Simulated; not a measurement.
In plane-wave PAW PBEsol, Pd in the fcc (Cu type) structure (Fm-3m) relaxes to a = 3.875 Å. Pd has 12 nearest neighbours from 2.74 Å (cuboctahedral).

Electronic character: metallic (no gap).

Measured, for comparison: a (Å) 3.876 [static lattice; 0 K; as given in Daniel Mejia-Rodriguez, S. B. Trickey, Physical review. B. (2018), arXiv:1807.09216] against 3.875. The calculation is for a static lattice.

Symmetry was held in the PBEsol relaxation. No spin polarisation was allowed. Scalar-relativistic: spin–orbit coupling is off unless named, which matters more the heavier the elements.

Potentials: the earlier of the program's two PAW sets. The files were generated under PBE; for other functionals the program regenerates the frozen cores, and for LDA and PBEsol the local potential too.
